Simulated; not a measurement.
**BNH (doublet): one geometry, many settings at scale of all distances = 1.000**

Aim: run BNH (doublet) at one geometry under a spread of methods and options, and see what each costs and gives.

The runs use an electronic-structure code, Gaussian basis; the settings change from run to run.

17 further runs of the same task are left out: 2 for a known fault of the program, 13 that didn't finish, 2 set aside as unsound or not needed. Runs told in other sessions of the task aren't counted.

## Step 1: The geometry

The geometry derives from a PBE0/def2-TZVP stationary point (not a proven minimum). All distances are scaled together.

3 atoms, charge 0, spin multiplicity 2.

Atoms are counted from 1 here; the program's logs count them from 0.

Bond lengths: B1–N2 1.306 Å, B1–H3 1.174 Å. Angles: N2–B1–H3 180.0°.

## Step 2: MRCISD+Q(3,3)/6-31G

File in.yaml:

```yaml
crystal:
  periodic: [false, false, false]
  atoms:
    - {symbol: B, position_ang: [0.000000, 0.000000, 0.043923]}
    - {symbol: N, position_ang: [0.000000, 0.000000, -1.261739]}
    - {symbol: H, position_ang: [0.000000, 0.000000, 1.217815]}
basis:
  gaussian: {orbitals: 6-31G}
magnetization: {spin_polarized: false, initial_magnetization: 1}
correlation: {method: fic_mrcisd_q, electrons: all, active_space: {window: {electrons: 3, orbitals: 3}, states: [{multiplicity: 2, weights: [1, 0.5]}]}}
scf: {lower_state_search: off}
```

On the command line:

```sh
> dft run in.yaml --threads 1 --pin off --events-out ev --progress --plain --max-ram 2393MiB
```

Standard output, cut to the lines that bear on the results:

```text
Functional definition: HF
  name "HF"
  cite "Fock, Z. Phys. 61, 126 (1930) doi:10.1007/BF01340294"
  parent pbe
[...]
447 factors; integrals over basis functions are off by at most 7.4e-8 eV
[...]
mean field -2165.84862149 eV, -79.5934687748 hartree, gradient 2.6e-6 eV, S^2 0.750000; 0 other end points of the search recorded, 0 dependent functions left out
reference -2165.84862149 eV, -79.5934687748 hartree; 7, 6 occupied and 13, 14 virtual orbitals, 447 factors
state -2166.57969631 eV, -79.6203352790 hartree
state -2165.77161801 eV, -79.5906389490 hartree
contracted CI cycle   1: correlation 0.00000000 eV, 0.0000000000 hartree, residual 1.59e1 eV
contracted CI cycle   2: correlation -3.25074035 eV, -0.1194625044 hartree, residual 3.09e0 eV
contracted CI cycle   3: correlation -3.41868878 eV, -0.1256344954 hartree, residual 8.33e-1 eV
contracted CI cycle   4: correlation -3.43075715 eV, -0.1260779998 hartree, residual 2.26e-1 eV
contracted CI cycle   5: correlation -3.43172178 eV, -0.1261134493 hartree, residual 8.19e-2 eV
contracted CI cycle   6: correlation -3.43184859 eV, -0.1261181095 hartree, residual 3.07e-2 eV
contracted CI cycle   7: correlation -3.43186809 eV, -0.1261188260 hartree, residual 1.07e-2 eV
contracted CI cycle   8: correlation -3.43187010 eV, -0.1261189001 hartree, residual 3.44e-3 eV
contracted CI cycle   9: correlation -3.43187029 eV, -0.1261189071 hartree, residual 1.09e-3 eV
state -2166.57969631 eV, -79.6203352790 hartree; corrected -2170.23029362 eV, -79.7544922556 hartree
contracted CI cycle   1: correlation 0.00000000 eV, 0.0000000000 hartree, residual 1.71e1 eV
contracted CI cycle   2: correlation -3.78549588 eV, -0.1391144077 hartree, residual 3.80e0 eV
contracted CI cycle   3: correlation -4.08805937 eV, -0.1502334109 hartree, residual 1.27e0 eV
contracted CI cycle   4: correlation -4.12195382 eV, -0.1514790091 hartree, residual 4.55e-1 eV
contracted CI cycle   5: correlation -4.12547301 eV, -0.1516083367 hartree, residual 1.63e-1 eV
contracted CI cycle   6: correlation -4.12602959 eV, -0.1516287907 hartree, residual 6.20e-2 eV
contracted CI cycle   7: correlation -4.12609741 eV, -0.1516312831 hartree, residual 2.44e-2 eV
contracted CI cycle   8: correlation -4.12610772 eV, -0.1516316620 hartree, residual 9.96e-3 eV
contracted CI cycle   9: correlation -4.12610976 eV, -0.1516317370 hartree, residual 4.37e-3 eV
contracted CI cycle  10: correlation -4.12611017 eV, -0.1516317518 hartree, residual 1.93e-3 eV
contracted CI cycle  11: correlation -4.12611022 eV, -0.1516317538 hartree, residual 5.83e-4 eV
state -2165.77161801 eV, -79.5906389490 hartree; corrected -2170.27005875 eV, -79.7559535973 hartree
Total energy: -2170.24354866 eV, -79.7549793695 hartree
Checks for a lower state left out: stability, starts, cluster_reference, orbital_swaps, neighbouring_geometries, increment
```

Wall time 0.42 s (1 thread of Arm Neoverse V1, shared host).

From the report: 5 determinants; active occupations (of the averaged states) 1.62, 1.33, 0.05.

## Step 3: MP2 on UHF/6-31G

File in.yaml:

```yaml
crystal:
  periodic: [false, false, false]
  atoms:
    - {symbol: B, position_ang: [0.000000, 0.000000, 0.043923]}
    - {symbol: N, position_ang: [0.000000, 0.000000, -1.261739]}
    - {symbol: H, position_ang: [0.000000, 0.000000, 1.217815]}
basis:
  gaussian: {orbitals: 6-31G}
magnetization: {spin_polarized: true, initial_magnetization: 1}
correlation: {method: mp2, electrons: all}
```

Launched as before.

Standard output:

```text
Functional definition: HF
  name "HF"
  cite "Fock, Z. Phys. 61, 126 (1930) doi:10.1007/BF01340294"
  parent pbe
  exchange = exact_x
  correlation = 0
290 factors; integrals over basis functions are off by at most 2.0e-4 eV
mean field evaluation 1: about -2164.1650 eV, gradient 1.7e1 eV
mean field evaluation 2: about -2164.1677 eV, gradient 1.7e1 eV
mean field evaluation 4: about -2165.8469 eV, gradient 1.4e0 eV
mean field evaluation 8: about -2165.8869 eV, gradient 2.5e-1 eV
mean field evaluation 16: about -2162.8325 eV, gradient 1.8e1 eV
mean field evaluation 32: about -2165.0229 eV, gradient 8.5e-1 eV
mean field evaluation 64: about -2164.9865 eV, gradient 5.2e-4 eV
mean field -2165.89943979 eV, -79.5953363128 hartree, gradient 2.5e-6 eV, S^2 0.814114; 11 other end points of the search recorded, 0 dependent functions left out
reference -2165.89943979 eV, -79.5953363128 hartree; 7, 6 occupied and 13, 14 virtual orbitals, 290 factors
second order -3.69029353 eV of doubles, -0.00000000 eV of singles
Total energy: -2169.58973331 eV, -79.7309520985 hartree
```

It took 0.27 s on 1 thread of Arm Neoverse V1, shared host.

From the report: ⟨S²⟩ of the determinant 0.814 (pure doublet: 0.75).

## Step 4: MP2 on ROHF/6-31G

Edit in.yaml of step 3 so:

```diff
@@ -8,3 +8,5 @@
   gaussian: {orbitals: 6-31G}
-magnetization: {spin_polarized: true, initial_magnetization: 1}
-correlation: {method: mp2, electrons: all}
+magnetization: {spin_polarized: false, initial_magnetization: 1}
+correlation: {method: mp2, electrons: valence}
+accuracy: high
+output: {forces: true}
```

The command is unchanged.

Standard output, cut to the lines that bear on the results:

```text
Functional definition: HF
  name "HF"
  cite "Fock, Z. Phys. 61, 126 (1930) doi:10.1007/BF01340294"
  parent pbe
[...]
464 factors; integrals over basis functions are off by at most 3.3e-9 eV
[...]
mean field -2165.84862148 eV, -79.5934687743 hartree, gradient 1.9e-8 eV, S^2 0.750000; 6 other end points of the search recorded, 0 dependent functions left out
[...]
2 core orbitals not correlated: weight in the atoms' cores, before any rotation towards them, 1.000 or more for the frozen orbitals, at most 0.000 for the correlated occupied ones
reference -2165.84862148 eV, -79.5934687743 hartree; 5, 4 occupied and 13, 14 virtual orbitals, 464 factors
second order -3.76721286 eV of doubles, -0.01120004 eV of singles
[...]
Total energy: -2169.62703437 eV, -79.7323228873 hartree
Atom 0 at     0.000000     0.000000     0.043923 Å, force     0.000000    -0.000000     2.436361 eV/Å
Atom 1 at     0.000000     0.000000    -1.261739 Å, force    -0.000000     0.000000    -2.364101 eV/Å
Atom 2 at     0.000000     0.000000     1.217815 Å, force    -0.000000     0.000000    -0.072260 eV/Å
Dipole moment:    -0.000000    -0.000000     0.528920 e Å
```

It took 0.57 s on 1 thread of Arm Neoverse V1, shared host.

## Step 5: MP2 on ROHF/def2-mTZVP

Edit in.yaml of step 4 so:

```diff
@@ -7,6 +7,4 @@
 basis:
-  gaussian: {orbitals: 6-31G}
+  gaussian: {orbitals: def2-mTZVP}
 magnetization: {spin_polarized: false, initial_magnetization: 1}
-correlation: {method: mp2, electrons: valence}
-accuracy: high
-output: {forces: true}
+correlation: {method: mp2, electrons: all}
```

Same command.

Standard output:

```text
Functional definition: HF
  name "HF"
  cite "Fock, Z. Phys. 61, 126 (1930) doi:10.1007/BF01340294"
  parent pbe
  exchange = exact_x
  correlation = 0
365 factors; integrals over basis functions are off by at most 1.3e-3 eV
mean field evaluation 1: about -2165.7729 eV, gradient 2.4e1 eV
mean field evaluation 2: about -2165.7742 eV, gradient 2.4e1 eV
mean field evaluation 4: about -2167.4194 eV, gradient 2.8e0 eV
mean field evaluation 8: about -2167.4665 eV, gradient 2.9e-1 eV
mean field evaluation 16: about -2167.4717 eV, gradient 3.8e-1 eV
mean field evaluation 32: about -2166.1182 eV, gradient 1.6e-1 eV
mean field -2167.46840665 eV, -79.6529947814 hartree, gradient 7.4e-6 eV, S^2 0.750000; 6 other end points of the search recorded, 0 dependent functions left out
mean field evaluation 64: about -2165.3887 eV, gradient 9.2e0 eV
reference -2167.46840665 eV, -79.6529947814 hartree; 7, 6 occupied and 34, 35 virtual orbitals, 365 factors
second order -6.57399913 eV of doubles, -0.04843075 eV of singles
Total energy: -2174.09083652 eV, -79.8963645905 hartree
```

Run time: 0.6 s. Hardware: 1 thread of Arm Neoverse V1, shared host.

## Step 6: NEVPT2(1,3)/6-31G

Edit in.yaml of step 5 so:

```diff
@@ -7,4 +7,4 @@
 basis:
-  gaussian: {orbitals: def2-mTZVP}
+  gaussian: {orbitals: 6-31G}
 magnetization: {spin_polarized: false, initial_magnetization: 1}
-correlation: {method: mp2, electrons: all}
+correlation: {method: sc_nevpt2, electrons: all, active_space: {window: {electrons: 1, orbitals: 3}}}
```

The command is unchanged.

Standard output, cut to the lines that bear on the results:

```text
Functional definition: HF
  name "HF"
  cite "Fock, Z. Phys. 61, 126 (1930) doi:10.1007/BF01340294"
  parent pbe
[...]
290 factors; integrals over basis functions are off by at most 2.0e-4 eV
[...]
mean field -2165.84856527 eV, -79.5934667088 hartree, gradient 2.6e-6 eV, S^2 0.750000; 6 other end points of the search recorded, 0 dependent functions left out
reference -2165.84856527 eV, -79.5934667088 hartree; 7, 6 occupied and 13, 14 virtual orbitals, 290 factors
state -2165.84856527 eV, -79.5934667088 hartree
state -2165.84856527 eV, -79.5934667088 hartree; corrected -2169.73186265 eV, -79.7361752554 hartree
WARN: 2 active orbitals are nearly empty or full. The corrections depend on them more than the energy does, and are more stable in an active space without them
Total energy: -2169.73186265 eV, -79.7361752554 hartree
```

Wall time 0.36 s (1 thread of Arm Neoverse V1, shared host).

From the report: 2 determinants; active occupations 1.00, 0.00, 0.00. The report marks this result as in doubt.

## Step 7: CCSDT(Q)/B on ROHF/6-31G

Edit in.yaml of step 6 so:

```diff
@@ -9,2 +9,3 @@
 magnetization: {spin_polarized: false, initial_magnetization: 1}
-correlation: {method: sc_nevpt2, electrons: all, active_space: {window: {electrons: 1, orbitals: 3}}}
+correlation: {method: ccsdt_q_b, electrons: valence, diis_vectors: 1}
+accuracy: high
```

Launched as before.

Standard output, cut to the lines that bear on the results:

```text
Functional definition: HF
  name "HF"
  cite "Fock, Z. Phys. 61, 126 (1930) doi:10.1007/BF01340294"
  parent pbe
[...]
464 factors; integrals over basis functions are off by at most 3.3e-9 eV
[...]
mean field -2165.84862148 eV, -79.5934687743 hartree, gradient 1.9e-8 eV, S^2 0.750000; 6 other end points of the search recorded, 0 dependent functions left out
[...]
determinant -2165.84862148 eV, -79.5934687743 hartree, with singles and doubles -2170.07421078 eV, -79.7487563169 hartree
determinant -2164.69961560 eV, -79.5512435874 hartree, with singles and doubles -2169.45591351 eV, -79.7260343116 hartree
2 core orbitals not correlated: weight in the atoms' cores, before any rotation towards them, 1.000 or more for the frozen orbitals, at most 0.000 for the correlated occupied ones
reference -2165.84862148 eV, -79.5934687743 hartree; 5, 4 occupied and 13, 14 virtual orbitals, 464 factors
second order -3.76721286 eV of doubles, -0.01120004 eV of singles
cycle   1  -3.96307562 eV  change   -1.8e-1 eV  update   8.4e-2
[...]
cycle  72  -4.37886666 eV  change  -3.7e-10 eV  update  6.8e-10
perturbative correction -0.01303796 eV, -0.0004791363 hartree
Total energy: -2170.24052610 eV, -79.7548682923 hartree
```

It took 6 s on 1 thread of Arm Neoverse V1, shared host.

From the report: correlation -4.3919 eV; T1 0.021; largest double amplitude 0.13.

## Step 8: All runs side by side

Where basis and cores are those of an earlier FCI/6-31G run (-2170.2413 eV), and the records show the same count of frozen orbitals and kind of state, the miss against it is given; a blank cell means that this couldn't be shown. † marks a result that the program doubts.

| level | correlated | functions | energy (eV) | from FCI (meV) | time |
| --- | --- | --- | --- | --- | --- |
| MRCISD+Q(3,3)/6-31G (mean of several states) | all | 20 | -2170.2435 |  | 0.42 s |
| MP2 on UHF/6-31G | all | 20 | -2169.5897 |  | 0.27 s |
| MP2 on ROHF/6-31G | valence | 20 | -2169.6270 | 614.2 | 0.57 s |
| MP2 on ROHF/def2-mTZVP | all | 41 | -2174.0908 |  | 0.6 s |
| NEVPT2(1,3)/6-31G † | all | 20 | -2169.7319 |  | 0.36 s |
| CCSDT(Q)/B on ROHF/6-31G | valence | 20 | -2170.2405 | 0.7 | 6 s |

## Step 9: What came out

```
quantity                          value
    runs                              6
quickest       MP2 on UHF/6-31G, 0.27 s
 slowest  CCSDT(Q)/B on ROHF/6-31G, 6 s
```

Total energies in different bases, with other cores or another treatment of relativity can't be set against each other. CCSDT(Q)/B on ROHF/6-31G took 22 times as long as MP2 on UHF/6-31G; the jobs differ in more than the method. Among the correlated runs with a miss given, it spans +1 to +614 meV.
